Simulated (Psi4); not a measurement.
**A workflow on C2H4S (thiirane)**

We compute a structure relaxation (B97-3c/def2-mTZVP), then the harmonic vibrations, then a single-point energy (CCSD(T)/cc-pVDZ) of C2H4S (thiirane). 

The results are computed with Psi4 1.11.

**Experimental background.**

From NIST CCCBDB, for the gas: dipole moment 1.85 D.

How close the calculation comes is told below.

## (1) The molecule

C2H4S has 7 atoms, charge 0, and is taken as a singlet. As SMILES, `C1CS1`. The coordinates come from a PBE0-D4/def2-TZVP relaxation. The run starts from this shape.

Bond lengths: C1–C2 1.478 Å, C1–S3 1.802 Å, C2–S3 1.802 Å, C1–H4 1.084 Å, C1–H5 1.084 Å, C2–H6 1.084 Å, C2–H7 1.084 Å. Some angles: C1–C2–S3 65.8°, C2–C1–S3 65.8°, C1–S3–C2 48.4°, C1–C2–H6 118.1°, C1–C2–H7 118.1°, S3–C2–H6 115.4°, S3–C2–H7 115.4°, C2–C1–H4 118.1°, C2–C1–H5 118.1°, S3–C1–H4 115.4°.

## (2) A structure relaxation at B97-3c/def2-mTZVP (density fitting) (run 1)

The input, c2h4s.inp:

```
memory 1.6 GB

molecule geom {
  C     -0.515770     0.123480    -0.520180
  C      0.600760    -0.036080     0.435470
  S     -0.898110    -0.923600     0.895080
  H     -0.448740    -0.388430    -1.473330
  H     -1.032050     1.076250    -0.547280
  H      0.855300     0.806520     1.068140
  H      1.438610    -0.658150     0.142080
  symmetry c1
}

set {
  geom_maxiter 60
}

energy_value = optimize('b97-3c')
```

Run with:

```bash
psi4 -i c2h4s.inp -o c2h4s.out -n 1
```

c2h4s.out:

```text
[...]
  Running in c1 symmetry.
[...]
  Nuclear repulsion =  101.815066985219474
[...]
  Multiplicity = 1
[...]
  Nalpha       = 16
  Nbeta        = 16
[...]
    Number of basis functions: 72
[...]
   @DF-RKS iter   1:  -476.21490228891497    2.22205e-01   1.33888e-02 ADIIS/DIIS
[...]
   @DF-RKS iter   6:  -476.68488150668605   -6.93490e-12   7.89198e-09 DIIS
[...]
  @DF-RKS Final Energy:  -476.68488150668605
   => Energetics <=
    Nuclear Repulsion Energy =            101.1174129557468859
    One-Electron Energy =                -855.6668771520086239
    Two-Electron Energy =                 315.7950373454537498
    DFT Exchange-Correlation Energy =     -37.9030695431473816
    Empirical Dispersion Energy =          -0.0273851127306714
    VV10 Nonlocal Energy =                  0.0000000000000000
    Total Energy =                       -476.6848815066860539
[...]
  -Total Gradient:
     Atom            X                  Y                   Z
    ------   -----------------  -----------------  -----------------
       1        0.000030863597    -0.000030200020     0.000067189104
       2       -0.000074877520    -0.000015144329    -0.000023216484
       3        0.000008302905     0.000008555197    -0.000008297376
       4       -0.000009594769     0.000008232950    -0.000018229321
       5       -0.000009352633     0.000007564345    -0.000018651818
       6        0.000020768106     0.000003258316     0.000007045320
       7        0.000020493612     0.000003956599     0.000007512168
[...]
```

The script printed:

```text
Optimizer: Optimization complete!
```

Wall time 20 s (1 thread of Intel Xeon 6975P-C (Granite Rapids), shared host); peak memory 0.55 GiB.

The path in brief:

```csv
step,energy from the first frame kept (eV),largest force (eV/Å)
0,0.0000,0.6288
1,-0.0070,0.2147
2,-0.0085,0.0596
3,-0.0087,0.0100
4,-0.0087,0.0041
```

After the run. Bond lengths: C1–C2 1.474 Å, C1–S3 1.824 Å, C2–S3 1.824 Å, C1–H4 1.081 Å, C1–H5 1.081 Å, C2–H6 1.081 Å, C2–H7 1.081 Å. Some angles: C1–C2–S3 66.2°, C2–C1–S3 66.2°, C1–S3–C2 47.6°, C1–C2–H6 118.4°, C1–C2–H7 118.4°, S3–C2–H6 115.3°, S3–C2–H7 115.3°, C2–C1–H4 118.4°, C2–C1–H5 118.4°, S3–C1–H4 115.3°.

## (3) Vibrational wavenumbers at B97-3c/def2-mTZVP (density fitting) (run 2)

The input, job.in:

```
memory 1600 mb

molecule {
  0 1
  C     -0.95619575     0.24843851    -0.99523938
  C      1.14707699    -0.05214321     0.80498931
  S     -1.70996782    -1.75850165     1.70420037
  H     -0.84094513    -0.71493631    -2.79200799
  H     -1.93744360     2.03834742    -1.05121496
  H      1.63182386     1.52825931     2.00378054
  H      2.72832233    -1.22502441     0.26298752
  units au
  symmetry c1
}

set t 298.15
set rotational_symmetry_number 2

E, wfn = frequency("b97-3c", return_wfn=True)
```

Run with:

```bash
psi4 -i job.in -o job.out -n 1
```

job.out:

```text
[...]
  Running in c1 symmetry.
[...]
  Nuclear repulsion =  101.117399157346924
[...]
  Multiplicity = 1
[...]
  Nalpha       = 16
  Nbeta        = 16
[...]
    Number of basis functions: 72
[...]
   @DF-RKS iter   1:  -476.21086011420152    1.95053e-01   1.34386e-02 ADIIS/DIIS
[...]
   @DF-RKS iter  12:  -476.68488018200065   -6.25278e-13   1.07618e-09 DIIS
[...]
  @DF-RKS Final Energy:  -476.68488018200065
   => Energetics <=
    Nuclear Repulsion Energy =            101.1112539033170350
    One-Electron Energy =                -855.6552578634675683
    Two-Electron Energy =                 315.7889900188764614
    DFT Exchange-Correlation Energy =     -37.9024973198642101
    Empirical Dispersion Energy =          -0.0273689208623378
    VV10 Nonlocal Energy =                  0.0000000000000000
    Total Energy =                       -476.6848801820006543
[...]
  -Total Gradient:
     Atom            X                  Y                   Z
    ------   -----------------  -----------------  -----------------
       1        0.000093065082    -0.000157667309    -0.000012539652
       2       -0.000410469803    -0.000273916952    -0.000276278421
       3       -0.000005619108     0.000064780160     0.000028979432
       4       -0.000028800807     0.000005195021    -0.000020736797
       5        0.000008920789     0.000013873530    -0.000010511449
       6        0.000119785539     0.000534275009     0.000529206718
       7        0.000209660764    -0.000200255109    -0.000224650468
[...]
  ==> Harmonic Vibrational Analysis <==
[...]
  Freq [cm^-1]                 630.5508            669.6811            837.5918
[...]
  Freq [cm^-1]                 901.0443            959.7810           1036.8161
[...]
  Freq [cm^-1]                1058.5221           1141.9508           1187.3189
[...]
```

Run time: 2.4 min. Hardware: 1 thread of Intel Xeon 6975P-C (Granite Rapids), shared host; peak memory 0.54 GiB.

## (4) A single-point energy at CCSD(T)/cc-pVDZ (run 3)

The input, calc.in:

```
memory 1600 MB

molecule {
  0 1
  C
  C 1 1.473635
  S 2 1.824161 1 66.17648
  H 1 1.080578 2 118.37695 3 -106.95708
  H 1 1.080579 4 114.61631 2 147.31759
  H 2 1.080578 1 118.37689 4 146.08574
  H 2 1.080578 6 114.61632 1 147.3174
}

set {
  scf_type    pk
  freeze_core true
}

energy('ccsd(t)/cc-pVDZ')
```

Run with:

```bash
psi4 -n 1 calc.in calc.out
```

calc.out:

```text
[...]
  Running in c1 symmetry.
[...]
  Nuclear repulsion =  101.117410746313581
[...]
  Multiplicity = 1
[...]
  Nalpha       = 16
  Nbeta        = 16
[...]
    Number of basis functions: 66
[...]
   @RHF iter   1:  -475.53242265762429   -2.55155e-01   3.43402e-03 ADIIS/DIIS
[...]
   @RHF iter  11:  -475.57102077405852   -9.09495e-13   1.43244e-09 DIIS
[...]
  @RHF Final Energy:  -475.57102077405852
   => Energetics <=
    Nuclear Repulsion Energy =            101.1174107463135812
    One-Electron Energy =                -855.0610382967198575
    Two-Electron Energy =                 278.3726067763477658
    Total Energy =                       -475.5710207740585247
[...]
 Multipole Moments:
 ------------------------------------------------------------------------------------
     Multipole            Electronic (a.u.)      Nuclear  (a.u.)        Total (a.u.)
 ------------------------------------------------------------------------------------
 L = 1.  Multiply by 2.5417464519 to convert [e a0] to [Debye]
 Dipole X            :          0.0000008           -0.0000007            0.0000001
 Dipole Y            :         -3.4101093            4.2831282            0.8730189
 Dipole Z            :          0.0000030           -0.0000037           -0.0000006
 Magnitude           :                                                    0.8730189
[...]
      * MP2 total energy                      = -475.983137421378387
[...]
      * CCSD total energy                     = -476.017487145689415
[...]
      * CCSD(T) total energy                  = -476.032501967966198
[...]
```

Run time: 10 s. Hardware: 1 thread of Intel Xeon 6975P-C (Granite Rapids), shared host; peak memory 0.34 GiB.

## (5) Results

| quantity | value |
| --- | --- |
| run 1, B97-3c/def2-mTZVP: total energy at the end | -476.68488 Eh |
| run 1, B97-3c/def2-mTZVP: dipole moment | 2.08 D |
| run 1, B97-3c/def2-mTZVP: HOMO energy | -5.23 eV |
| run 1, B97-3c/def2-mTZVP: LUMO energy | -0.61 eV |
| run 1, B97-3c/def2-mTZVP: HOMO–LUMO gap | 4.62 eV |
| run 2, B97-3c/def2-mTZVP: lowest harmonic wavenumber | 631 cm⁻¹ |
| run 2, B97-3c/def2-mTZVP: highest harmonic wavenumber | 3179 cm⁻¹ |
| run 2, B97-3c/def2-mTZVP: zero-point energy | 143.0 kJ/mol |
| run 2, B97-3c/def2-mTZVP: ideal-gas entropy at 298.15 K (symmetry number 2 as used) | 60.9 cal/(mol K) |
| run 3, CCSD(T)/cc-pVDZ: total energy | -476.03250 Eh |
| run 3, CCSD(T)/cc-pVDZ: HOMO energy (Hartree–Fock orbitals) | -9.35 eV |
| run 3, CCSD(T)/cc-pVDZ: LUMO energy (Hartree–Fock orbitals) | 4.45 eV |
| run 3, CCSD(T)/cc-pVDZ: HOMO–LUMO gap (Hartree–Fock orbitals) | 13.79 eV |
| run 3, CCSD(T)/cc-pVDZ: correlation energy (7 core orbitals frozen) | -461.5 mEh |
| run 3, CCSD(T)/cc-pVDZ: (T) correction | -15.01 mEh |
| run 3, CCSD(T)/cc-pVDZ: T1 diagnostic | 0.009 |

What this shows: The optimisation (run 1, B97-3c/def2-mTZVP) took 5 steps and changed the energy by -0.009 eV. At B97-3c/def2-mTZVP: The measured dipole moment is 1.85 D (NIST CCCBDB); the computed value is 0.23 D (12 %) too high. All 15 modes (run 2, B97-3c/def2-mTZVP) are real, so the shape is a minimum at this level. The triples (run 3, CCSD(T)/cc-pVDZ) make up 3.3 % of the correlation energy.
